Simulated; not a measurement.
# Si2H4 (triplet): one geometry, many settings at distance Si1–H5 along a hydrogen transfer = 1.614 Å

Aim: run Si2H4 (triplet) at one geometry under a spread of methods and options, and see what each costs and gives.

Program: an electronic-structure code, Gaussian basis. Level of theory: the settings change from run to run. These are calculated values, not measurements.

7 further runs of the same task are left out: 2 for a mislabelled method, 3 that didn't finish, 2 set aside as unsound or not needed.

### 1 What is computed

The geometry derives from fragments relaxed apart (PBE0/def2-TZVP) and kept rigid, so it is no stationary point. A hydrogen atom is moved between rigid fragments.

6 atoms, charge 0, spin multiplicity 3.

Atoms are counted from 1 here; the program's logs count them from 0.

Bond lengths: Si1–H2 1.485 Å, Si1–H3 1.485 Å, Si1–H4 1.485 Å, Si1–H5 1.614 Å. Angles: H2–Si1–H3 109.5°, H2–Si1–H4 109.5°, H2–Si1–H5 109.5°, H3–Si1–H4 109.5°, H3–Si1–H5 109.5°, H4–Si1–H5 109.5°.

### 2 MP2 on UHF/cc-pVDZ

Input file in.yaml:

```yaml
crystal:
  periodic: [false, false, false]
  atoms:
    - {symbol: Si, position_ang: [-1.578521, 0.000000, 0.000000]}
    - {symbol: H, position_ang: [-2.073393, 1.399708, 0.000000]}
    - {symbol: H, position_ang: [-2.073392, -0.699854, 1.212183]}
    - {symbol: H, position_ang: [-2.073393, -0.699854, -1.212182]}
    - {symbol: H, position_ang: [0.035479, 0.000000, 0.000000]}
    - {symbol: Si, position_ang: [1.800479, 0.000000, 0.000000]}
basis:
  gaussian: {orbitals: cc-pVDZ}
magnetization: {spin_polarized: true, initial_magnetization: 2}
correlation: {method: mp2, electrons: valence}
output: {forces: true}
```

The run is started by

```bash
> dft run in.yaml --threads 1 --pin off --events-out ev --progress --plain --max-ram 2393MiB
```

Log:

```text
Functional definition: HF
  name "HF"
  cite "Fock, Z. Phys. 61, 126 (1930) doi:10.1007/BF01340294"
  parent pbe
  exchange = exact_x
  correlation = 0
540 factors; integrals over basis functions are off by at most 1.7e-3 eV
mean field evaluation 1: about -15783.7324 eV, gradient 8.8e0 eV
mean field evaluation 2: about -15783.7345 eV, gradient 8.8e0 eV
mean field evaluation 4: about -15784.8136 eV, gradient 7.2e-1 eV
mean field evaluation 8: about -15784.8274 eV, gradient 1.1e-2 eV
mean field evaluation 16: about -15784.8240 eV, gradient 3.4e-1 eV
mean field -15784.82740729 eV, -580.0817078775 hartree, gradient 8.9e-6 eV, S^2 2.026831; 2 other end points of the search recorded, 0 dependent functions left out
10 core orbitals not correlated: weight in the atoms' cores, before any rotation towards them, 1.000 or more for the frozen orbitals, at most 0.000 for the correlated occupied ones
reference -15784.82740729 eV, -580.0817078775 hartree; 7, 5 occupied and 39, 41 virtual orbitals, 540 factors
second order -4.63290563 eV of doubles, -0.00000000 eV of singles
the calculation of the forces begins
Total energy: -15789.46031292 eV, -580.2519640192 hartree
Atom 0 at    -1.578521     0.000000     0.000000 Å, force     0.634073     0.000005    -0.000000 eV/Å
Atom 1 at    -2.073393     1.399708     0.000000 Å, force     0.222677     0.037083    -0.000000 eV/Å
Atom 2 at    -2.073392    -0.699854     1.212183 Å, force     0.222674    -0.018544     0.032120 eV/Å
Atom 3 at    -2.073393    -0.699854    -1.212182 Å, force     0.222674    -0.018544    -0.032120 eV/Å
Atom 4 at     0.035479     0.000000     0.000000 Å, force    -1.886199     0.000000     0.000000 eV/Å
Atom 5 at     1.800479     0.000000     0.000000 Å, force     0.584101     0.000000    -0.000000 eV/Å
Dipole moment:    -0.546660    -0.000000     0.000000 e Å
```

Wall time 0.99 s (1 thread of Arm Neoverse V2, shared host).

From the report: ⟨S²⟩ of the determinant 2.027 (pure triplet: 2.00).

### 3 CISD/STO-3G

in.yaml, as its differences from that of step 2:

```diff
@@ -10,5 +10,5 @@
 basis:
-  gaussian: {orbitals: cc-pVDZ}
-magnetization: {spin_polarized: true, initial_magnetization: 2}
-correlation: {method: mp2, electrons: valence}
+  gaussian: {orbitals: STO-3G}
+magnetization: {spin_polarized: false, initial_magnetization: 2}
+correlation: {active_space: {ras: {orbitals: [15, 2, 5], electrons: 32, max_holes: 2, max_particles: 2}, fixed_orbitals: true}}
 output: {forces: true}
```

Launched as before.

Log, cut to the lines that bear on the results:

```text
Functional definition: HF
  name "HF"
  cite "Fock, Z. Phys. 61, 126 (1930) doi:10.1007/BF01340294"
  parent pbe
[...]
234 factors; integrals over basis functions are off by at most 3.3e-5 eV
[...]
mean field -15601.68409922 eV, -573.3513154451 hartree, gradient 4.5e-7 eV, S^2 2.000000; 7 other end points of the search recorded, 0 dependent functions left out
reference -15601.68409922 eV, -573.3513154451 hartree; 17, 15 occupied and 5, 7 virtual orbitals, 234 factors
state -15604.11745229 eV, -573.4407395211 hartree
[...]
Total energy: -15604.11745229 eV, -573.4407395211 hartree
Atom 0 at    -1.578521     0.000000     0.000000 Å, force     1.100012     0.000006    -0.000000 eV/Å
Atom 1 at    -2.073393     1.399708     0.000000 Å, force     0.421881    -0.901748     0.000000 eV/Å
Atom 2 at    -2.073392    -0.699854     1.212183 Å, force     0.421878     0.450871    -0.780931 eV/Å
Atom 3 at    -2.073393    -0.699854    -1.212182 Å, force     0.421878     0.450871     0.780931 eV/Å
Atom 4 at     0.035479     0.000000     0.000000 Å, force    -3.557020     0.000001     0.000001 eV/Å
Atom 5 at     1.800479     0.000000     0.000000 Å, force     1.191372     0.000000    -0.000000 eV/Å
Dipole moment:    -0.271209     0.000000     0.000000 e Å
```

Wall time 0.96 s (1 thread of Arm Neoverse V2, shared host).

From the report: 25,658 determinants.

### 4 NEVPT2(2,4)/6-31G

in.yaml, as its differences from that of step 3:

```diff
@@ -10,5 +10,5 @@
 basis:
-  gaussian: {orbitals: STO-3G}
+  gaussian: {orbitals: 6-31G, fitting: {mean_field: def2-universal-jkfit}}
 magnetization: {spin_polarized: false, initial_magnetization: 2}
-correlation: {active_space: {ras: {orbitals: [15, 2, 5], electrons: 32, max_holes: 2, max_particles: 2}, fixed_orbitals: true}}
+correlation: {method: sc_nevpt2, electrons: outside_noble_gas, active_space: {window: {electrons: 2, orbitals: 4}}}
 output: {forces: true}
```

Launched as before.

Log, cut to the lines that bear on the results:

```text
Functional definition: HF
  name "HF"
  cite "Fock, Z. Phys. 61, 126 (1930) doi:10.1007/BF01340294"
  parent pbe
[...]
328 factors; integrals over basis functions are off by at most 8.0e-2 eV
[...]
mean field -15782.33104146 eV, -579.9899681254 hartree, gradient 2.0e-6 eV, S^2 2.000000; 5 other end points of the search recorded, 0 dependent functions left out
reference -15782.33104146 eV, -579.9899681254 hartree; 17, 15 occupied and 17, 19 virtual orbitals, 328 factors
state -15782.36869397 eV, -579.9913518298 hartree
state -15782.36869397 eV, -579.9913518298 hartree; corrected -15784.61886197 eV, -580.0740439785 hartree
[...]
WARN: the results are in doubt because close orbitals or states may skew the forces
Total energy: -15784.61886197 eV, -580.0740439785 hartree
Atom 0 at    -1.578521     0.000000     0.000000 Å, force     0.586292     0.000006    -0.000000 eV/Å
Atom 1 at    -2.073393     1.399708     0.000000 Å, force     0.114923     0.341983    -0.000000 eV/Å
Atom 2 at    -2.073392    -0.699854     1.212183 Å, force     0.114920    -0.170995     0.296173 eV/Å
Atom 3 at    -2.073393    -0.699854    -1.212182 Å, force     0.114920    -0.170995    -0.296173 eV/Å
Atom 4 at     0.035479     0.000000     0.000000 Å, force    -1.961217     0.000001     0.000000 eV/Å
Atom 5 at     1.800479     0.000000     0.000000 Å, force     1.030161    -0.000000    -0.000000 eV/Å
Dipole moment:    -0.624552    -0.000000     0.000000 e Å
In doubt: close orbitals or states may skew the forces
```

Run time: 0.69 s. Hardware: 1 thread of Arm Neoverse V2, shared host.

From the report: 8 determinants; active occupations 1.00, 1.00, 0.00, 0.00. Mind the lines of doubt at the end of the log.

### 5 CCSD on UHF/def2-mTZVP

in.yaml, as its differences from that of step 4:

```diff
@@ -10,5 +10,5 @@
 basis:
-  gaussian: {orbitals: 6-31G, fitting: {mean_field: def2-universal-jkfit}}
-magnetization: {spin_polarized: false, initial_magnetization: 2}
-correlation: {method: sc_nevpt2, electrons: outside_noble_gas, active_space: {window: {electrons: 2, orbitals: 4}}}
+  gaussian: {orbitals: def2-mTZVP}
+magnetization: {spin_polarized: true, initial_magnetization: 2}
+correlation: {method: ccsd, electrons: outside_noble_gas}
 output: {forces: true}
```

Same command.

Log, cut to the lines that bear on the results:

```text
Functional definition: HF
  name "HF"
  cite "Fock, Z. Phys. 61, 126 (1930) doi:10.1007/BF01340294"
  parent pbe
[...]
510 factors; integrals over basis functions are off by at most 7.0e-4 eV
[...]
mean field -15784.78899463 eV, -580.0802962382 hartree, gradient 1.7e-6 eV, S^2 2.020003; 3 other end points of the search recorded, 0 dependent functions left out
determinant -15784.78899463 eV, -580.0802962382 hartree, with singles and doubles -15789.34358258 eV, -580.2476742583 hartree
determinant -15783.59520841 eV, -580.0364254039 hartree, with singles and doubles -15788.31480389 eV, -580.2098673388 hartree
10 core orbitals not correlated: weight in the atoms' cores, before any rotation towards them, 1.000 or more for the frozen orbitals, at most 0.000 for the correlated occupied ones
reference -15784.78899463 eV, -580.0802962382 hartree; 7, 5 occupied and 39, 41 virtual orbitals, 510 factors
second order -3.50109849 eV of doubles, -0.00000000 eV of singles
cycle   1  -4.53776027 eV  change   -1.5e-1 eV  update   2.3e-2
[...]
cycle  12  -4.56304136 eV  change   -6.6e-7 eV  update   5.9e-7
[...]
Total energy: -15789.35203598 eV, -580.2479849152 hartree
Atom 0 at    -1.578521     0.000000     0.000000 Å, force     0.591097     0.000005    -0.000000 eV/Å
Atom 1 at    -2.073393     1.399708     0.000000 Å, force     0.214677     0.003855    -0.000000 eV/Å
Atom 2 at    -2.073392    -0.699854     1.212183 Å, force     0.214675    -0.001930     0.003343 eV/Å
Atom 3 at    -2.073393    -0.699854    -1.212182 Å, force     0.214675    -0.001930    -0.003343 eV/Å
Atom 4 at     0.035479     0.000000     0.000000 Å, force    -1.963177     0.000000     0.000000 eV/Å
Atom 5 at     1.800479     0.000000     0.000000 Å, force     0.728054     0.000000    -0.000000 eV/Å
Dipole moment:    -0.585932    -0.000000     0.000000 e Å
```

It took 4 s on 1 thread of Arm Neoverse V2, shared host.

From the report: ⟨S²⟩ of the determinant 2.020 (pure triplet: 2.00); correlation -4.5630 eV; T1 0.017; largest double amplitude 0.07.

### 6 MP2 on UHF/STO-3G

in.yaml, as its differences from that of step 5:

```diff
@@ -10,5 +10,5 @@
 basis:
-  gaussian: {orbitals: def2-mTZVP}
+  gaussian: {orbitals: STO-3G}
 magnetization: {spin_polarized: true, initial_magnetization: 2}
-correlation: {method: ccsd, electrons: outside_noble_gas}
-output: {forces: true}
+correlation: {method: mp2, electrons: valence}
+accuracy: high
```

The command is unchanged.

Log:

```text
Functional definition: HF
  name "HF"
  cite "Fock, Z. Phys. 61, 126 (1930) doi:10.1007/BF01340294"
  parent pbe
  exchange = exact_x
  correlation = 0
368 factors; integrals over basis functions are off by at most 1.3e-8 eV
mean field evaluation 1: about -15600.9799 eV, gradient 8.1e0 eV
mean field evaluation 2: about -15600.9834 eV, gradient 8.1e0 eV
mean field evaluation 4: about -15601.7178 eV, gradient 4.4e-1 eV
mean field evaluation 8: about -15601.7208 eV, gradient 3.1e-6 eV
mean field evaluation 16: about -15601.2941 eV, gradient 6.2e-3 eV
mean field evaluation 32: about -15601.3752 eV, gradient 2.1e0 eV
mean field -15601.72084739 eV, -573.3526659154 hartree, gradient 8.4e-9 eV, S^2 2.006830; 7 other end points of the search recorded, 0 dependent functions left out
10 core orbitals not correlated: weight in the atoms' cores, before any rotation towards them, 1.000 or more for the frozen orbitals, at most 0.000 for the correlated occupied ones
reference -15601.72084739 eV, -573.3526659154 hartree; 7, 5 occupied and 5, 7 virtual orbitals, 368 factors
second order -1.58320490 eV of doubles, -0.00000000 eV of singles
Total energy: -15603.30405229 eV, -573.4108476222 hartree
```

Wall time 0.27 s (1 thread of Arm Neoverse V2, shared host).

From the report: ⟨S²⟩ of the determinant 2.007 (pure triplet: 2.00).

### 7 BCCD(T) on ROHF/6-31G

in.yaml, as its differences from that of step 6:

```diff
@@ -10,5 +10,4 @@
 basis:
-  gaussian: {orbitals: STO-3G}
-magnetization: {spin_polarized: true, initial_magnetization: 2}
-correlation: {method: mp2, electrons: valence}
-accuracy: high
+  gaussian: {orbitals: 6-31G}
+magnetization: {spin_polarized: false, initial_magnetization: 2}
+correlation: {method: bccd_t, electrons: valence}
```

The command is unchanged.

Log, cut to the lines that bear on the results:

```text
Functional definition: HF
  name "HF"
  cite "Fock, Z. Phys. 61, 126 (1930) doi:10.1007/BF01340294"
  parent pbe
[...]
408 factors; integrals over basis functions are off by at most 1.8e-4 eV
[...]
mean field -15782.33087539 eV, -579.9899620226 hartree, gradient 2.6e-6 eV, S^2 2.000000; 5 other end points of the search recorded, 0 dependent functions left out
[...]
determinant -15782.33087539 eV, -579.9899620226 hartree, with singles and doubles -15785.48452712 eV, -580.1058565861 hartree
determinant -15781.18903416 eV, -579.9480001312 hartree, with singles and doubles -15784.46343844 eV, -580.0683322692 hartree
10 core orbitals not correlated: weight in the atoms' cores, before any rotation towards them, 1.000 or more for the frozen orbitals, at most 0.000 for the correlated occupied ones
reference -15782.33087539 eV, -579.9899620226 hartree; 7, 5 occupied and 17, 19 virtual orbitals, 408 factors
second order -2.24755419 eV of doubles, -0.03162145 eV of singles
cycle   1  -3.15292025 eV  change    7.3e-4 eV  update   3.8e-3
[...]
cycle   8  -3.15109974 eV  change    6.5e-6 eV  update   1.2e-5
perturbative correction -0.04640258 eV, -0.0017052635 hartree
Total energy: -15785.52837772 eV, -580.1074680659 hartree
```

Wall time 1.1 s (1 thread of Arm Neoverse V2, shared host).

From the report: correlation -3.1975 eV; largest double amplitude 0.08.

### 8 CASSCF(6,5)/6-31G

in.yaml, as its differences from that of step 7:

```diff
@@ -12,2 +12,3 @@
 magnetization: {spin_polarized: false, initial_magnetization: 2}
-correlation: {method: bccd_t, electrons: valence}
+correlation: {active_space: {window: {electrons: 6, orbitals: 5}}}
+accuracy: high
```

Same command.

Log, cut to the lines that bear on the results:

```text
Functional definition: HF
  name "HF"
  cite "Fock, Z. Phys. 61, 126 (1930) doi:10.1007/BF01340294"
  parent pbe
[...]
769 factors; integrals over basis functions are off by at most 5.0e-9 eV
[...]
mean field -15782.33104805 eV, -579.9899683678 hartree, gradient 1.1e-8 eV, S^2 2.000000; 5 other end points of the search recorded, 0 dependent functions left out
reference -15782.33104805 eV, -579.9899683678 hartree; 17, 15 occupied and 17, 19 virtual orbitals, 769 factors
state -15782.75118868 eV, -580.0054082510 hartree
[...]
Total energy: -15782.75118868 eV, -580.0054082510 hartree
```

Wall time 2.2 s (1 thread of Arm Neoverse V2, shared host).

From the report: 100 determinants; active occupations 2.00, 1.98, 1.00, 1.00, 0.02.

### 9 BCCD(T) on UHF/cc-pVDZ

in.yaml, as its differences from that of step 8:

```diff
@@ -10,5 +10,6 @@
 basis:
-  gaussian: {orbitals: 6-31G}
-magnetization: {spin_polarized: false, initial_magnetization: 2}
-correlation: {active_space: {window: {electrons: 6, orbitals: 5}}}
+  gaussian: {orbitals: cc-pVDZ}
+magnetization: {spin_polarized: true, initial_magnetization: 2}
+correlation: {method: bccd_t, electrons: valence}
 accuracy: high
+output: {forces: true}
```

The command is unchanged.

Log, cut to the lines that bear on the results:

```text
Functional definition: HF
  name "HF"
  cite "Fock, Z. Phys. 61, 126 (1930) doi:10.1007/BF01340294"
  parent pbe
[...]
1245 factors; integrals over basis functions are off by at most 3.9e-9 eV
[...]
mean field -15784.82746028 eV, -580.0817098249 hartree, gradient 2.5e-8 eV, S^2 2.026831; 3 other end points of the search recorded, 0 dependent functions left out
determinant -15784.82746028 eV, -580.0817098249 hartree, with singles and doubles -15790.77258118 eV, -580.3001889884 hartree
determinant -15783.66337138 eV, -580.0389303468 hartree, with singles and doubles -15789.75484593 eV, -580.2627879077 hartree
10 core orbitals not correlated: weight in the atoms' cores, before any rotation towards them, 1.000 or more for the frozen orbitals, at most 0.000 for the correlated occupied ones
reference -15784.82746028 eV, -580.0817098249 hartree; 7, 5 occupied and 39, 41 virtual orbitals, 1245 factors
second order -4.63294606 eV of doubles, -0.00000000 eV of singles
cycle   1  -5.94216522 eV  change    3.0e-3 eV  update   5.9e-3
[...]
cycle  20  -5.93952847 eV  change  -4.1e-10 eV  update  9.8e-10
perturbative correction -0.14190994 eV, -0.0052150941 hartree
[...]
Total energy: -15790.90889869 eV, -580.3051985644 hartree
Atom 0 at    -1.578521     0.000000     0.000000 Å, force     0.668316     0.000005    -0.000000 eV/Å
Atom 1 at    -2.073393     1.399708     0.000000 Å, force     0.187289     0.103702    -0.000000 eV/Å
Atom 2 at    -2.073392    -0.699854     1.212183 Å, force     0.187287    -0.051854     0.089814 eV/Å
Atom 3 at    -2.073393    -0.699854    -1.212182 Å, force     0.187287    -0.051854    -0.089814 eV/Å
Atom 4 at     0.035479     0.000000     0.000000 Å, force    -1.813674     0.000000     0.000000 eV/Å
Atom 5 at     1.800479     0.000000     0.000000 Å, force     0.583495     0.000000    -0.000000 eV/Å
Dipole moment:    -0.543084    -0.000000     0.000000 e Å
```

Wall time 21 s (1 thread of Arm Neoverse V2, shared host); peak memory 0.5 GiB.

From the report: ⟨S²⟩ of the determinant 2.027 (pure triplet: 2.00); correlation -6.0814 eV; largest double amplitude 0.07.

### 10 The runs in one table

Where basis and cores are those of an earlier UCCSDT(Q)/cc-pVDZ run (-15790.9471 eV), and the state is the same kind, the miss against it is given. † marks a result that the program doubts.

| level | correlated | functions | energy (eV) | from UCCSDT(Q) (meV) | time |
| --- | --- | --- | --- | --- | --- |
| MP2 on UHF/cc-pVDZ | valence | 56 | -15789.4603 | 1486.8 | 0.99 s |
| CISD/STO-3G | all | 22 | -15604.1175 |  | 0.96 s |
| NEVPT2(2,4)/6-31G † | outside noble gas | 34 | -15784.6189 |  | 0.69 s |
| CCSD on UHF/def2-mTZVP | outside noble gas | 56 | -15789.3520 |  | 4 s |
| MP2 on UHF/STO-3G | valence | 22 | -15603.3041 |  | 0.27 s |
| BCCD(T) on ROHF/6-31G | valence | 34 | -15785.5284 |  | 1.1 s |
| CASSCF(6,5)/6-31G |  | 34 | -15782.7512 |  | 2.2 s |
| BCCD(T) on UHF/cc-pVDZ | valence | 56 | -15790.9089 | 38.2 | 21 s |

### 11 What came out

| quantity | value |
| --- | --- |
| runs | 8 |
| quickest | MP2 on UHF/STO-3G, 0.27 s |
| slowest | BCCD(T) on UHF/cc-pVDZ, 21 s |

In words: Total energies in different bases, with other cores or another treatment of relativity can't be set against each other. BCCD(T) on UHF/cc-pVDZ took 76 times as long as MP2 on UHF/STO-3G; the jobs differ in more than the method. Among the correlated runs with a miss given, it spans +38 to +1487 meV.
